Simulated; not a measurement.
# C6H10: a spread of methods and bases, part 2 of 2

Gaussian basis; the settings change from run to run. The steps go on from the part before.

**6. wB97M-V/6-31G**

Options: charge +1, multiplicity 2, restricted open-shell orbitals, atoms shaken by 0.08 Å, a grid of angular degree 23, high accuracy.

Contents of in.yaml:

```yaml
crystal:
  periodic: [false, false, false]
  atoms:
    - {symbol: C, position_ang: [2.707965, 0.663748, -1.468787]}
    - {symbol: C, position_ang: [2.058009, -0.007766, -0.551295]}
    - {symbol: C, position_ang: [1.315598, -0.891329, 0.424344]}
    - {symbol: C, position_ang: [-0.113529, -0.798011, 0.098481]}
    - {symbol: C, position_ang: [-0.716047, 0.593809, 0.420227]}
    - {symbol: C, position_ang: [-2.299123, 0.568667, 0.267525]}
    - {symbol: H, position_ang: [3.095595, 1.096592, -2.146259]}
    - {symbol: H, position_ang: [1.691123, -1.956229, 0.283902]}
    - {symbol: H, position_ang: [1.539215, -0.506012, 1.361415]}
    - {symbol: H, position_ang: [-0.654927, -1.452540, 0.908469]}
    - {symbol: H, position_ang: [-0.431723, -1.199860, -0.878631]}
    - {symbol: H, position_ang: [-0.247928, 1.254680, -0.285818]}
    - {symbol: H, position_ang: [-0.425435, 0.929088, 1.526049]}
    - {symbol: H, position_ang: [-2.564265, 0.385701, -0.658863]}
    - {symbol: H, position_ang: [-2.739925, 0.006039, 0.920969]}
    - {symbol: H, position_ang: [-2.687687, 1.551991, 0.519788]}
basis:
  gaussian: {orbitals: 6-31G, final_grid: {core_spheres: 8, valence_spheres: 7, degree: 23}}
total_charge: 1
magnetization: {spin_polarized: false, initial_magnetization: 1}
hamiltonian: {xc: {name: wB97M-V}}
accuracy: high
output: {forces: true}
```

Launch:

```console
$ dft run in.yaml --threads 2 --pin off --events-out ev --progress --plain --max-ram 22528MiB --backend cpu
```

Log, cut to the lines that bear on the results:

```text
Functional definition: wB97M-V
  name "wB97M-V"
  cite "Mardirossian & Head-Gordon, J. Chem. Phys. 144, 214110 (2016) doi:10.1063/1.4952647"
  cite "Becke, J. Chem. Phys. 107, 8554 (1997) doi:10.1063/1.475007"
  cite "Vydrov & Van Voorhis, J. Chem. Phys. 133, 244103 (2010) doi:10.1063/1.3521275"
  # Of w^i u^j: cxij and so on, Table III.
[...]
  gx(w, u) = 1 - cx + cx01*u + cx10*w
  gss(w, u) = css00 + css04*u^4 + css10*w + css20*w^2 + css43*w^4*u^3
  gos(w, u) = cos00 + cos10*w + (cos20 + cos21*u)*w^2 + (cos60 + cos61*u)*w^6
[...]
      + integral(e_c_pw_mod_opposite_spin*gos(b97_w_opposite, b97_u_opposite)) + vv10(b, c)
2037 factors; integrals over basis functions are off by at most 4.1e-9 eV
462 factors; integrals over basis functions are off by at most 1.5e-9 eV
[...]
Atom 6 at     3.095595     1.096592    -2.146259 Å, force     5.498056     6.103774    -9.294041 eV/Å
Atom 7 at     1.691123    -1.956229     0.283902 Å, force    -0.062181     0.942762     0.155304 eV/Å
Atom 8 at     1.539215    -0.506012     1.361415 Å, force     0.528708     0.314507     2.322514 eV/Å
Atom 9 at    -0.654927    -1.452540     0.908469 Å, force     0.981329     0.494358    -1.615349 eV/Å
Atom 10 at    -0.431723    -1.199860    -0.878631 Å, force     0.352794     0.302127     0.216455 eV/Å
Atom 11 at    -0.247928     1.254680    -0.285818 Å, force     0.133556     1.194685    -0.445998 eV/Å
Atom 12 at    -0.425435     0.929088     1.526049 Å, force    -0.508338    -0.668168    -2.309073 eV/Å
Atom 13 at    -2.564265     0.385701    -0.658863 Å, force    -1.389476    -1.287614    -4.942907 eV/Å
Atom 14 at    -2.739925     0.006039     0.920969 Å, force    -2.418738    -4.166706     3.943754 eV/Å
Atom 15 at    -2.687687     1.551991     0.519788 Å, force     0.124498     0.533126    -0.127455 eV/Å
Dipole moment:     1.211270    -0.062132    -0.450080 e Å
```

It took 74 s on 2 threads of AMD EPYC 7R13, shared host; peak memory 0.43 GiB.

Largest force 16.735 eV/Å.

**7. revPBE/aug-cc-pVTZ**

Options: unrestricted orbitals, coordinates scaled by 1.25.

Contents of in.yaml:

```yaml
crystal:
  periodic: [false, false, false]
  atoms:
    - {symbol: C, position_ang: [3.327220, 0.725509, -1.840345]}
    - {symbol: C, position_ang: [2.603304, -0.123606, -0.836413]}
    - {symbol: C, position_ang: [1.699754, -1.150560, 0.359822]}
    - {symbol: C, position_ang: [-0.199832, -1.029186, 0.176138]}
    - {symbol: C, position_ang: [-0.883985, 0.707681, 0.520575]}
    - {symbol: C, position_ang: [-2.768079, 0.805113, 0.313304]}
    - {symbol: H, position_ang: [3.977126, 1.475974, -2.725454]}
    - {symbol: H, position_ang: [2.097730, -2.451385, 0.210722]}
    - {symbol: H, position_ang: [2.063542, -0.778876, 1.627463]}
    - {symbol: H, position_ang: [-0.771292, -1.928218, 1.036541]}
    - {symbol: H, position_ang: [-0.550350, -1.419178, -1.088302]}
    - {symbol: H, position_ang: [-0.276090, 1.601534, -0.318290]}
    - {symbol: H, position_ang: [-0.538234, 1.082387, 1.792854]}
    - {symbol: H, position_ang: [-3.139437, 0.478324, -0.961059]}
    - {symbol: H, position_ang: [-3.406158, -0.057254, 1.161106]}
    - {symbol: H, position_ang: [-3.235223, 2.061753, 0.571338]}
basis:
  gaussian: {orbitals: aug-cc-pVTZ}
magnetization: {spin_polarized: true, initial_magnetization: 0}
hamiltonian: {xc: {name: revPBE}}
```

Launch:

```console
$ dft run in.yaml --threads 2 --pin off --events-out ev --progress --plain --max-ram 22528MiB --backend cuda --devices 0, --max-vram 18GiB
```

Log:

```text
Functional definition: revPBE
  name "revPBE"
  cite "Zhang & Yang, Phys. Rev. Lett. 80, 890 (1998) doi:10.1103/PhysRevLett.80.890"
  cite "Perdew, Burke & Ernzerhof, Phys. Rev. Lett. 77, 3865 (1996) doi:10.1103/PhysRevLett.77.3865"
  parameter kappa = 1.245
  parameter beta = 0.06672455060314922
  exchange = pbe_x(kappa = kappa, mu = beta*pi^2/3)
  correlation = pbe_c(beta = beta)
1822 factors; their error is unknown
mean field evaluation 1: about -6357.4702 eV, gradient 4.6e1 eV
mean field evaluation 2: about -6316.7252 eV, gradient 8.8e1 eV
mean field evaluation 4: about -6366.6990 eV, gradient 2.5e1 eV
mean field evaluation 8: about -6369.9613 eV, gradient 2.5e-1 eV
mean field evaluation 16: about -6369.9066 eV, gradient 2.3e-3 eV
mean field evaluation 32: about -6369.7082 eV, gradient 1.3e0 eV
mean field -6369.90658736 eV, -234.0897494078 hartree, gradient 3.2e-5 eV, S^2 0.000000; 1 other end points of the search recorded, 0 dependent functions left out
reference -6369.90671265 eV, -234.0897540120 hartree; 23, 23 occupied and 483, 483 virtual orbitals, 1822 factors
Total energy: -6369.90671265 eV, -234.0897540120 hartree
```

Wall time 4.5 s (1 × H100 (card shared with other runs) with 2 threads of AMD EPYC 7R13, shared host); peak host memory 1.2 GiB.

⟨S²⟩ 0.000.

**8. PBE-QIDH/aug-cc-pVDZ**

This run has charge +1, multiplicity 2.

Contents of in.yaml:

```yaml
crystal:
  periodic: [false, false, false]
  atoms:
    - {symbol: C, position_ang: [2.661776, 0.580407, -1.472276]}
    - {symbol: C, position_ang: [2.082643, -0.098885, -0.669130]}
    - {symbol: C, position_ang: [1.359803, -0.920448, 0.287858]}
    - {symbol: C, position_ang: [-0.159865, -0.823349, 0.140910]}
    - {symbol: C, position_ang: [-0.707188, 0.566145, 0.416460]}
    - {symbol: C, position_ang: [-2.214463, 0.644090, 0.250643]}
    - {symbol: H, position_ang: [3.181701, 1.180779, -2.180364]}
    - {symbol: H, position_ang: [1.678184, -1.961108, 0.168578]}
    - {symbol: H, position_ang: [1.650833, -0.623101, 1.301971]}
    - {symbol: H, position_ang: [-0.617033, -1.542574, 0.829233]}
    - {symbol: H, position_ang: [-0.440280, -1.135343, -0.870642]}
    - {symbol: H, position_ang: [-0.220872, 1.281227, -0.254632]}
    - {symbol: H, position_ang: [-0.430587, 0.865910, 1.434283]}
    - {symbol: H, position_ang: [-2.511549, 0.382659, -0.768848]}
    - {symbol: H, position_ang: [-2.724927, -0.045803, 0.928885]}
    - {symbol: H, position_ang: [-2.588178, 1.649403, 0.457070]}
basis:
  gaussian: {orbitals: aug-cc-pVDZ}
total_charge: 1
magnetization: {spin_polarized: true, initial_magnetization: 1}
hamiltonian: {xc: {name: PBE-QIDH}}
```

Launch:

```console
$ dft run in.yaml --threads 2 --pin off --events-out ev --progress --plain --max-ram 22528MiB --backend cpu
```

Log, cut to the lines that bear on the results:

```text
Functional definition: PBE-QIDH
  name "PBE-QIDH"
  cite "Brémond, Sancho-García, Pérez-Jiménez & Adamo, J. Chem. Phys. 141, 031101 (2014) doi:10.1063/1.4890314"
  cite "Perdew, Burke & Ernzerhof, Phys. Rev. Lett. 77, 3865 (1996) doi:10.1103/PhysRevLett.77.3865"
[...]
2270 factors; integrals over basis functions are off by at most 7.1e-4 eV
[...]
mean field -6355.55579656 eV, -233.5623675731 hartree, gradient 1.7e-6 eV, S^2 0.754430; 2 other end points of the search recorded, 0 dependent functions left out
6 core orbitals not correlated: weight in the atoms' cores, before any rotation towards them, 1.000 or more for the frozen orbitals, at most 0.000 for the correlated occupied ones
reference -6355.55581964 eV, -233.5623684213 hartree; 17, 16 occupied and 205, 206 virtual orbitals, 2270 factors
second order -24.73042998 eV of doubles, -0.00000000 eV of singles
Total energy: -6363.79929630 eV, -233.8653106010 hartree
```

It took 95 s on 2 threads of AMD EPYC 7R13, shared host; peak memory 1.3 GiB.

⟨S²⟩ 0.754.

**9. wB97/def2-mTZVPP**

Edit in.yaml of step 8 so:

```diff
@@ -20,5 +20,4 @@
 basis:
-  gaussian: {orbitals: aug-cc-pVDZ}
-total_charge: 1
-magnetization: {spin_polarized: true, initial_magnetization: 1}
-hamiltonian: {xc: {name: PBE-QIDH}}
+  gaussian: {orbitals: def2-mTZVPP}
+hamiltonian: {xc: {name: wB97}}
+output: {forces: true}
```

Launched as before.

Log, cut to the lines that bear on the results:

```text
Functional definition: wB97
  name "wB97"
  cite "Chai & Head-Gordon, J. Chem. Phys. 128, 084106 (2008) doi:10.1063/1.2834918"
  cite "Becke, J. Chem. Phys. 107, 8554 (1997) doi:10.1063/1.475007"
[...]
  # The coefficients of nought are those of the uniform gas.
[...]
      + integral(e_c_pw_opposite_spin*poly(b97_u_opposite, 1, cos1, cos2, cos3, cos4))
1684 factors; their error is unknown
504 factors; integrals over basis functions are off by at most 2.4e-5 eV
[...]
mean field -6384.31953509 eV, -234.6194154673 hartree, gradient 2.0e-5 eV, S^2 0.000000; 0 other end points of the search recorded, 0 dependent functions left out
[...]
reference -6384.31952454 eV, -234.6194150796 hartree; 23, 23 occupied and 141, 141 virtual orbitals, 1684 factors
Total energy: -6384.31952454 eV, -234.6194150796 hartree
[...]
Atom 6 at     3.181701     1.180779    -2.180364 Å, force     0.057483     0.065681    -0.077995 eV/Å
Atom 7 at     1.678184    -1.961108     0.168578 Å, force     0.010257    -0.014499    -0.014989 eV/Å
Atom 8 at     1.650833    -0.623101     1.301971 Å, force     0.009693     0.018850     0.017560 eV/Å
Atom 9 at    -0.617033    -1.542574     0.829233 Å, force    -0.030862    -0.030151     0.036815 eV/Å
Atom 10 at    -0.440280    -1.135343    -0.870642 Å, force    -0.023582    -0.015737    -0.061789 eV/Å
Atom 11 at    -0.220872     1.281227    -0.254632 Å, force     0.022903     0.050128    -0.050772 eV/Å
Atom 12 at    -0.430587     0.865910     1.434283 Å, force     0.012635     0.009605     0.045129 eV/Å
Atom 13 at    -2.511549     0.382659    -0.768848 Å, force    -0.005381    -0.013706    -0.053895 eV/Å
Atom 14 at    -2.724927    -0.045803     0.928885 Å, force    -0.014805    -0.036436     0.039367 eV/Å
Atom 15 at    -2.588178     1.649403     0.457070 Å, force    -0.014184     0.046062     0.010049 eV/Å
Dipole moment:    -0.107967    -0.066376     0.094779 e Å
```

Wall time 7.5 s (2 threads of AMD EPYC 7R13, shared host); peak memory 0.38 GiB.

Largest force 0.579 eV/Å, dipole 0.76 D.

**10. All runs side by side**

| level | charge | multiplicity | geometry | functions | energy (eV) | time |
| --- | --- | --- | --- | --- | --- | --- |
| r2SCAN/def2-SVPD | 0 | 1 | shaken | 200 | -6366.738 | 7.5 s |
| HSE06/def2-mTZVP | 0 | 1 | relaxed | 144 | -6377.083 | 2.3 s |
| wPBEh/cc-pVDZ | 0 | 1 | scaled | 134 | -6375.372 | 6 s |
| B3LYP5/def2-SVPD | 0 | 3 | relaxed | 200 | -6369.119 | 56 s |
| wB97M-V/6-31G | 1 | 2 | shaken | 74 | -6366.264 | 74 s |
| revPBE/aug-cc-pVTZ | 0 | 1 | scaled | 506 | -6369.907 | 4.5 s |
| PBE-QIDH/aug-cc-pVDZ | 1 | 2 | relaxed | 228 | -6363.799 | 95 s |
| wB97/def2-mTZVPP | 0 | 1 | relaxed | 164 | -6384.320 | 7.5 s |

**11. Summary of results**

What follows sums up all 2 parts.

```
                                         quantity                       value
                                             runs                           8
                                         quickest     HSE06/def2-mTZVP, 2.3 s
                                          slowest  PBE-QIDH/aug-cc-pVDZ, 95 s
spread of total energies, same state and geometry                      7.2 eV
```

**Reading.** Run time spans a factor of 41, from HSE06/def2-mTZVP to PBE-QIDH/aug-cc-pVDZ. The jobs differ in tasks and options as well as level. Total energies at one charge and spin differ by 7 eV between levels, so only differences within one level mean anything. 
